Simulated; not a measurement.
Property card for Pt

Pt (fcc (Cu type), Fm-3m), a = b = c = 3.970 Å, α = β = γ = 90.00°; the cell used has 1 atom.

Space group Fm-3m (No. 225), fcc (Cu type); conventional cell a = 3.9701 Å, b = 3.9701 Å, c = 3.9701 Å, α = 90.00°, β = 90.00°, γ = 90.00°.

Method: DFT-PBE with PAW potentials. Structure relaxed to zero pressure with the same functional. Other levels are named where they apply.

**Cell and energy**

| Property | Result |
|---|---|
| Volume per atom | 15.64 Å³ |
| Density | 20.71 g/cm³ |

**Electronic structure**

| Quantity | Result |
|---|---|
| Electronic character | metallic (no gap) |
| Density of states at the Fermi level | 2.2 states/eV per atom (mean over ±0.08 eV) |

**Mechanics**

| Item | Result |
|---|---|
| Bulk modulus (Birch–Murnaghan fit) | 248 GPa |
| Pressure derivative B′ | 5.5 |
| Elastic constants (relaxed ions, GPa) | C11 = 309, C12 = 218, C44 = 73.8 |
| Mechanical stability | stable (all eigenvalues of C positive) |
| Hill bulk and shear moduli | 248 and 60.9 GPa |
| Young's modulus | 169 GPa |
| Poisson's ratio | 0.39 |
| Debye temperature from the elastic constants | 231 K |

Measured values beside these (the calculation is for a static lattice, so differences also hold thermal and zero-point effects unless the basis says static lattice):

| quantity | measured | PBE | basis and source |
|---|---|---|---|
| a (Å) | 3.913 | 3.970 | static lattice; 0 K; static lattice: zero-point anharmonic expansion removed; as given in Daniel Mejia-Rodriguez, S. B. Trickey, Physical review. B. (2018), arXiv:1807.09216 |
| B₀ (GPa) | 289 | 248 | static lattice; 0 K; corrected for temperature and zero-point phonon effects; as given in H. Levämäki, M. P. J. Punkkinen, K. Kokko et al., Physical Review B (2014), arXiv:1402.3671 |
| C11 (GPa) | 358 | 309 | 0 K or low temperature; 0 K; low-temperature values given for 0 K; zero-point effects included; as given in Changle Li, Song Lu, Levente Vitos, Scripta Materialia (2021), arXiv:2102.01972 |
| C12 (GPa) | 254 | 218 | 0 K or low temperature; 0 K; low-temperature values given for 0 K; zero-point effects included; as given in Changle Li, Song Lu, Levente Vitos, Scripta Materialia (2021), arXiv:2102.01972 |
| C44 (GPa) | 77.4 | 73.8 | 0 K or low temperature; 0 K; low-temperature values given for 0 K; zero-point effects included; as given in Changle Li, Song Lu, Levente Vitos, Scripta Materialia (2021), arXiv:2102.01972 |

Symmetry was held in the PBE relaxation. The run is not spin-polarised. As this level gives no gap, shear constants depend on the k-mesh and smearing (Fermi–Dirac, 0.1 eV here). On the denser mesh and wider smearing of the elastic run this cell carries a stress of 0.4 GPa. Spin–orbit coupling is left out wherever it is not named.

Potentials: the later of the program's two PAW sets.
